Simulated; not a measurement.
## Data sheet: TiAl₃ (DFT)

TiAl₃:
```
TiAl3
1.0
   -1.90777     1.90777     4.27684
    1.90777    -1.90777     4.27684
    1.90777     1.90777    -4.27684
Al Ti
3 1
Direct
  0.50000   0.50000   0.00000
  0.75000   0.25000   0.50000
  0.25000   0.75000   0.50000
  0.00000   0.00000   0.00000
```

Space group I4/mmm (No. 139); conventional cell a = 3.8155 Å, b = 3.8155 Å, c = 8.5537 Å, α = 90.00°, β = 90.00°, γ = 90.00°.

Method: PBEsol (plane waves, PAW). Structure relaxed to zero pressure with the same functional. Other levels are named where they apply.

**Cell and energy**

Volume per atom: 15.57 Å³
Density: 3.44 g/cm³
Formation energy from the elements (no fitted shifts): -399 meV/atom

**Electronic structure**

* **Electronic character**: metallic (no gap)
* **Density of states at the Fermi level**: 0.42 states/eV per atom (mean over ±0.08 eV)

**Mechanics**

* **Bulk modulus (Birch–Murnaghan fit)**: 111 GPa
* **Pressure derivative B′**: 4.0
* **Elastic constants (relaxed ions, GPa)**: C11 = 202, C12 = 90.1, C13 = 47.8, C33 = 228, C44 = 98.8, C66 = 136
* **Mechanical stability**: stable (all eigenvalues of C positive)
* **Hill bulk and shear moduli**: 111 and 92.6 GPa
* **Young's modulus**: 218 GPa
* **Poisson's ratio**: 0.17
* **Debye temperature from the elastic constants**: 682 K

Measured values beside these (the calculation is for a static lattice, so differences also hold thermal and zero-point effects unless the basis says static lattice):

```tsv
quantity	measured	PBEsol	basis and source
ΔH_f (eV/atom)	-0.38	-0.40	room temperature; 298 K; as given in Amanda Wang, Ryan Kingsbury, Matthew McDermott et al., Scientific Reports (2021), doi:10.1038/s41598-021-94550-5
```

The cell was relaxed with PBEsol under the symmetry of its start. The run is not spin-polarised. As this level gives no gap, shear constants depend on the k-mesh and smearing (Fermi–Dirac, 0.1 eV here). Axis ratios of metals converge slowly with the k-mesh, so a and c are less sure than the volume. The references are the lowest solids computed at this level, not always the standard phases.

Potentials: the later of the program's two PAW sets.
